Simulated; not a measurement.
# C₆H₁₀: a spread of methods and bases, part 2 of 2

Gaussian basis; the settings change from run to run. Earlier steps stand in the parts before.

## Step 8: wB97X-V/cc-pVTZ-DK

Set apart from the defaults: atoms shaken by 0.08 Å, high accuracy, the search for lower states set to full.

File in.yaml:

```yaml
crystal:
  periodic: [false, false, false]
  atoms:
    - {symbol: C, position_ang: [0.469940, 1.624783, -1.995235]}
    - {symbol: C, position_ang: [0.342356, 0.876341, -1.109344]}
    - {symbol: C, position_ang: [-0.158451, -0.029066, -0.086632]}
    - {symbol: C, position_ang: [0.777890, 0.602332, 1.263980]}
    - {symbol: C, position_ang: [0.477497, -1.313588, -0.346103]}
    - {symbol: C, position_ang: [-1.356641, -0.119778, 0.404624]}
    - {symbol: H, position_ang: [0.461819, 2.180545, -2.793254]}
    - {symbol: H, position_ang: [0.522667, -0.035139, 2.046991]}
    - {symbol: H, position_ang: [0.311340, 1.607990, 1.595025]}
    - {symbol: H, position_ang: [1.769292, 0.679052, 0.982250]}
    - {symbol: H, position_ang: [0.318378, -2.053580, -1.243944]}
    - {symbol: H, position_ang: [0.368248, -2.053385, 0.427746]}
    - {symbol: H, position_ang: [1.655949, -1.387556, -0.444315]}
    - {symbol: H, position_ang: [-2.104743, -0.651058, -0.607822]}
    - {symbol: H, position_ang: [-1.952414, -0.945247, 1.143351]}
    - {symbol: H, position_ang: [-2.091732, 0.810650, 0.476579]}
basis:
  gaussian: {orbitals: cc-pVTZ-DK}
hamiltonian: {xc: {name: wB97X-V}}
accuracy: high
scf: {lower_state_search: full}
```

The run is started by

```bash
$ dft run in.yaml --threads 2 --pin off --events-out ev --progress --plain --max-ram 22528MiB --backend cuda --devices 0, --max-vram 18GiB
```

What it wrote:

```text
Functional definition: wB97X-V
  name "wB97X-V"
  cite "Mardirossian & Head-Gordon, Phys. Chem. Chem. Phys. 16, 9904 (2014) doi:10.1039/C3CP54374A"
  cite "Becke, J. Chem. Phys. 107, 8554 (1997) doi:10.1063/1.475007"
  cite "Vydrov & Van Voorhis, J. Chem. Phys. 133, 244103 (2010) doi:10.1063/1.3521275"
  parameter omega = 0.3/bohr
  parameter cx = 0.167
  parameter cx1 = 0.603
  parameter cx2 = 1.194
  parameter css0 = 0.556
  parameter css1 = -0.257
  parameter cos0 = 1.219
  parameter cos1 = -1.850
  parameter b = 6.0
  parameter c = 0.01
  exchange = spin_sum(e_x_unif_sr(omega)*poly(b97_u_x, 1 - cx, cx1, cx2)) + cx*exact_x_sr(omega) + exact_x_lr(omega)
  correlation = spin_sum(e_c_pw_same_spin*poly(b97_u_same, css0, css1))
      + integral(e_c_pw_opposite_spin*poly(b97_u_opposite, cos0, cos1)) + vv10(b, c)
5773 factors; integrals over basis functions are off by at most 1.8e-8 eV
604 factors; integrals over basis functions are off by at most 2.1e-9 eV
mean field evaluation 1: about -6375.0156 eV, gradient 5.2e1 eV
mean field evaluation 2: about -6375.2355 eV, gradient 5.1e1 eV
mean field evaluation 4: about -6381.3280 eV, gradient 6.7e0 eV
mean field evaluation 8: about -6381.4426 eV, gradient 8.5e-1 eV
mean field evaluation 16: about -6381.4442 eV, gradient 6.2e-4 eV
mean field -6381.44422971 eV, -234.5137499435 hartree, gradient 3.6e-8 eV, S^2 0.000000; 0 other end points of the search recorded, 0 dependent functions left out
reference -6381.44422948 eV, -234.5137499352 hartree; 23, 23 occupied and 297, 297 virtual orbitals, 5773 factors
Total energy: -6381.44422948 eV, -234.5137499352 hartree
Relativity: scalar
```

Run time: 11 s. Hardware: 1 × H100 (card shared with other runs) with 2 threads of AMD EPYC 7R13, shared host; peak host memory 1.5 GiB.

## Step 9: r2SCAN0/STO-3G

Options: unrestricted orbitals, coordinates scaled by 1.25, a point charge of -1.00 e beside it, D3(BJ) dispersion, the search for lower states set to light.

File in.yaml:

```yaml
crystal:
  periodic: [false, false, false]
  atoms:
    - {symbol: C, position_ang: [0.495123, 2.005458, -2.546926]}
    - {symbol: C, position_ang: [0.268203, 1.086980, -1.381199]}
    - {symbol: C, position_ang: [-0.007819, -0.031438, 0.039605]}
    - {symbol: C, position_ang: [0.831441, 0.708285, 1.593655]}
    - {symbol: C, position_ang: [0.750730, -1.745257, -0.352722]}
    - {symbol: C, position_ang: [-1.890048, -0.210032, 0.342676]}
    - {symbol: H, position_ang: [0.696147, 2.819140, -3.579639]}
    - {symbol: H, position_ang: [0.633421, -0.117343, 2.664512]}
    - {symbol: H, position_ang: [0.310962, 1.934080, 1.890678]}
    - {symbol: H, position_ang: [2.174539, 0.850671, 1.399970]}
    - {symbol: H, position_ang: [0.172001, -2.291275, -1.461160]}
    - {symbol: H, position_ang: [0.551935, -2.592104, 0.701297]}
    - {symbol: H, position_ang: [2.092517, -1.643324, -0.578359]}
    - {symbol: H, position_ang: [-2.512254, -0.730765, -0.754317]}
    - {symbol: H, position_ang: [-2.111536, -1.043689, 1.402667]}
    - {symbol: H, position_ang: [-2.455349, 1.000602, 0.619248]}
basis:
  gaussian: {orbitals: STO-3G, point_charges: [{charge: -1.00, position_ang: [6.755, -0.218, 0.390]}]}
magnetization: {spin_polarized: true, initial_magnetization: 0}
hamiltonian: {xc: {name: r2SCAN0}, dispersion: d3bj}
scf: {lower_state_search: light}
output: {forces: true}
```

The run is started by

```bash
$ dft run in.yaml --threads 2 --pin off --events-out ev --progress --plain --max-ram 22528MiB --backend cpu
```

What it wrote:

```text
Warning: the engine holds no damping parameters fitted to this dispersion correction and functional, so the run takes those fitted to r2scan0 beside the three-body term, which d3bj leaves out (hamiltonian.dispersion, under Limitations)
Functional definition: r2SCAN0
  name "r2SCAN0"
  cite "Bursch, Neugebauer, Ehlert & Grimme, J. Chem. Phys. 156, 134105 (2022) doi:10.1063/5.0086040"
  cite "Furness, Kaplan, Ning, Perdew & Sun, J. Phys. Chem. Lett. 11, 8208 (2020) doi:10.1021/acs.jpclett.0c02405"
  cite "Furness, Kaplan, Ning, Perdew & Sun, J. Phys. Chem. Lett. 11, 9248 (2020) doi:10.1021/acs.jpclett.0c03077"
  parent r2scan
  parameter a = 0.25
  parameter k0 = 0.174
  parameter k1 = 0.065
  parameter a1 = 4.9479
  exchange = (1 - a)*r2scan_x(k0 = k0, k1 = k1, a1 = a1) + a*exact_x
  correlation = r2scan_c
552 factors; integrals over basis functions are off by at most 4.9e-5 eV
mean field evaluation 1: about -6283.0034 eV, gradient 1.2e1 eV
mean field evaluation 2: about -6281.5026 eV, gradient 2.1e1 eV
mean field evaluation 4: about -6284.1344 eV, gradient 1.5e0 eV
mean field evaluation 8: about -6283.7629 eV, gradient 3.0e-2 eV
mean field evaluation 16: about -6283.8760 eV, gradient 7.2e-1 eV
mean field evaluation 32: about -6284.0886 eV, gradient 4.3e-1 eV
mean field -6284.09251110 eV, -230.9361402721 hartree, gradient 2.7e-5 eV, S^2 0.844164; 2 other end points of the search recorded, 0 dependent functions left out
the calculation of the forces begins
reference -6284.09251885 eV, -230.9361405570 hartree; 23, 23 occupied and 17, 17 virtual orbitals, 552 factors
Total energy: -6284.21401963 eV, -230.9406056282 hartree
Atom 0 at     0.495123     2.005458    -2.546926 Å, force    -1.054232    -4.085690     5.185795 eV/Å
Atom 1 at     0.268203     1.086980    -1.381199 Å, force     1.000037     4.217470    -5.353037 eV/Å
Atom 2 at    -0.007819    -0.031438     0.039605 Å, force     0.091318     0.031879    -0.028198 eV/Å
Atom 3 at     0.831441     0.708285     1.593655 Å, force     0.514119     0.374157     0.761709 eV/Å
Atom 4 at     0.750730    -1.745257    -0.352722 Å, force     0.460185    -0.840059    -0.204478 eV/Å
Atom 5 at    -1.890048    -0.210032     0.342676 Å, force    -0.825580    -0.072682     0.121231 eV/Å
Atom 6 at     0.696147     2.819140    -3.579639 Å, force    -0.899746    -3.740313     4.747312 eV/Å
Atom 7 at     0.633421    -0.117343     2.664512 Å, force     0.740742     3.460615    -4.731595 eV/Å
Atom 8 at     0.310962     1.934080     1.890678 Å, force     2.094569    -5.319555    -1.422302 eV/Å
Atom 9 at     2.174539     0.850671     1.399970 Å, force    -5.845792    -0.722559     0.648307 eV/Å
Atom 10 at     0.172001    -2.291275    -1.461160 Å, force     2.354936     2.501453     4.782776 eV/Å
Atom 11 at     0.551935    -2.592104     0.701297 Å, force     0.755595     3.787397    -4.472090 eV/Å
Atom 12 at     2.092517    -1.643324    -0.578359 Å, force    -5.833122    -0.231230     1.038730 eV/Å
Atom 13 at    -2.512254    -0.730765    -0.754317 Å, force     2.812454     2.233970     4.675752 eV/Å
Atom 14 at    -2.111536    -1.043689     1.402667 Å, force     1.086330     3.584661    -4.563512 eV/Å
Atom 15 at    -2.455349     1.000602     0.619248 Å, force     2.571131    -5.170572    -1.198563 eV/Å
Dipole moment:     0.135252    -0.129742     0.167430 e Å
```

Run time: 7 s. Hardware: 2 threads of AMD EPYC 7R13, shared host.

Largest force 6.888 eV/Å, dipole 1.21 D, ⟨S²⟩ 0.844. The spin excess of 0.84 shows a contaminated determinant.

## Step 10: BHLYP/def2-TZVPD

Set apart from the defaults: D4 dispersion.

File in.yaml:

```yaml
crystal:
  periodic: [false, false, false]
  atoms:
    - {symbol: C, position_ang: [0.396099, 1.604367, -2.037541]}
    - {symbol: C, position_ang: [0.214562, 0.869584, -1.104959]}
    - {symbol: C, position_ang: [-0.006255, -0.025151, 0.031684]}
    - {symbol: C, position_ang: [0.665153, 0.566628, 1.274924]}
    - {symbol: C, position_ang: [0.600584, -1.396206, -0.282178]}
    - {symbol: C, position_ang: [-1.512038, -0.168026, 0.274141]}
    - {symbol: H, position_ang: [0.556917, 2.255312, -2.863711]}
    - {symbol: H, position_ang: [0.506737, -0.093875, 2.131610]}
    - {symbol: H, position_ang: [0.248770, 1.547264, 1.512542]}
    - {symbol: H, position_ang: [1.739631, 0.680536, 1.119976]}
    - {symbol: H, position_ang: [0.137600, -1.833020, -1.168928]}
    - {symbol: H, position_ang: [0.441548, -2.073683, 0.561038]}
    - {symbol: H, position_ang: [1.674014, -1.314659, -0.462687]}
    - {symbol: H, position_ang: [-2.009803, -0.584612, -0.603454]}
    - {symbol: H, position_ang: [-1.689228, -0.834952, 1.122134]}
    - {symbol: H, position_ang: [-1.964279, 0.800482, 0.495398]}
basis:
  gaussian: {orbitals: def2-TZVPD}
hamiltonian: {xc: {name: BHLYP}, dispersion: d4}
output: {forces: true}
```

The run is started by

```bash
$ dft run in.yaml --threads 2 --pin off --events-out ev --progress --plain --max-ram 22528MiB --backend cuda --devices 0, --max-vram 18GiB
```

What it wrote:

```text
Functional definition: BHLYP
  name "BHLYP"
  cite "Becke, J. Chem. Phys. 98, 1372 (1993) doi:10.1063/1.464304"
  cite "Becke, Phys. Rev. A 38, 3098 (1988) doi:10.1103/PhysRevA.38.3098"
  cite "Lee, Yang & Parr, Phys. Rev. B 37, 785 (1988) doi:10.1103/PhysRevB.37.785"
  parameter a = 0.5
  exchange = (1 - a)*b88_x + a*exact_x
  correlation = lyp_c
1884 factors; their error is unknown
mean field evaluation 1: about -6372.8983 eV, gradient 6.1e1 eV
mean field evaluation 2: about -6375.1634 eV, gradient 5.2e1 eV
mean field evaluation 4: about -6381.7696 eV, gradient 4.0e0 eV
mean field evaluation 8: about -6381.8060 eV, gradient 1.8e-2 eV
mean field evaluation 16: about -6381.8072 eV, gradient 7.7e-5 eV
mean field -6381.80718952 eV, -234.5270884705 hartree, gradient 2.3e-5 eV, S^2 0.000000; 0 other end points of the search recorded, 0 dependent functions left out
the calculation of the forces begins
reference -6381.80741440 eV, -234.5270967349 hartree; 23, 23 occupied and 289, 289 virtual orbitals, 1884 factors
Total energy: -6382.18570286 eV, -234.5409985791 hartree
Atom 0 at     0.396099     1.604367    -2.037541 Å, force    -0.144612    -0.584802     0.741731 eV/Å
Atom 1 at     0.214562     0.869584    -1.104959 Å, force     0.196546     0.794468    -1.007497 eV/Å
Atom 2 at    -0.006255    -0.025151     0.031684 Å, force    -0.010138    -0.040428     0.051746 eV/Å
Atom 3 at     0.665153     0.566628     1.274924 Å, force     0.083592     0.068727     0.165660 eV/Å
Atom 4 at     0.600584    -1.396206    -0.282178 Å, force     0.075745    -0.180405    -0.031880 eV/Å
Atom 5 at    -1.512038    -0.168026     0.274141 Å, force    -0.192756    -0.024244     0.038867 eV/Å
Atom 6 at     0.556917     2.255312    -2.863711 Å, force    -0.053072    -0.214514     0.271884 eV/Å
Atom 7 at     0.506737    -0.093875     2.131610 Å, force     0.046703     0.180553    -0.221371 eV/Å
Atom 8 at     0.248770     1.547264     1.512542 Å, force     0.112226    -0.259016    -0.059209 eV/Å
Atom 9 at     1.739631     0.680536     1.119976 Å, force    -0.283459    -0.029022     0.044966 eV/Å
Atom 10 at     0.137600    -1.833020    -1.168928 Å, force     0.124388     0.111946     0.234863 eV/Å
Atom 11 at     0.441548    -2.073683     0.561038 Å, force     0.046317     0.172776    -0.227853 eV/Å
Atom 12 at     1.674014    -1.314659    -0.462687 Å, force    -0.283246    -0.025756     0.047440 eV/Å
Atom 13 at    -2.009803    -0.584612    -0.603454 Å, force     0.128036     0.109829     0.233920 eV/Å
Atom 14 at    -1.689228    -0.834952     1.122134 Å, force     0.037963     0.177594    -0.225638 eV/Å
Atom 15 at    -1.964279     0.800482     0.495398 Å, force     0.115767    -0.257706    -0.057628 eV/Å
Dipole moment:    -0.022571    -0.091574     0.116475 e Å
```

Wall time 2.1 s (1 × H100 (card shared with other runs) with 2 threads of AMD EPYC 7R13, shared host); peak host memory 0.92 GiB.

Largest force 1.298 eV/Å, dipole 0.72 D.

## Step 11: All runs side by side

| level | charge | multiplicity | geometry | functions | energy (eV) | time |
| --- | --- | --- | --- | --- | --- | --- |
| PBEsol/def2-mTZVP | 0 | 1 | relaxed | 144 | -6348.125 | 7 s |
| rPW86-PBE/6-31G* | 0 | 1 | relaxed | 110 | -6398.605 | 3.5 s |
| CAM-B3LYP/def2-SVP | 0 | 1 | relaxed | 134 | -6374.938 | 2 s |
| PBE0/def2-mTZVPP | 0 | 1 | relaxed | 164 | -6377.879 | 14 s |
| B3LYP5/cc-pVTZ-DK | 0 | 3 | scaled | 320 | -6373.566 | 21 s |
| CAM-B3LYP/pcseg-2 | 0 | 1 | relaxed | 320 | -6382.525 | 5.5 s |
| wB97X-V/cc-pVTZ-DK | 0 | 1 | shaken | 320 | -6381.444 | 11 s |
| r2SCAN0/STO-3G | 0 | 1 | scaled, point charge | 40 | -6284.214 | 7 s |
| BHLYP/def2-TZVPD | 0 | 1 | relaxed | 312 | -6382.186 | 2.1 s |

## Step 12: Results

What follows sums up all 2 parts.

```
                                         quantity                    value
                                             runs                        9
                                         quickest  CAM-B3LYP/def2-SVP, 2 s
                                          slowest  B3LYP5/cc-pVTZ-DK, 21 s
spread of total energies, same state and geometry                  50.5 eV
                  dipole, same state and geometry           0.72 to 0.77 D
```

Run time spans a factor of 10, from CAM-B3LYP/def2-SVP to B3LYP5/cc-pVTZ-DK. The jobs differ in tasks and options as well as level. The totals spread over 50 eV; they can't be compared across methods or bases. At the PBE0-D4/def2-TZVP geometry and in the same state, runs without warnings or point charges leave forces up to 1.30 eV/Å (BHLYP/def2-TZVPD). At that geometry and state the dipole changes by 7 % between the lowest and highest value.
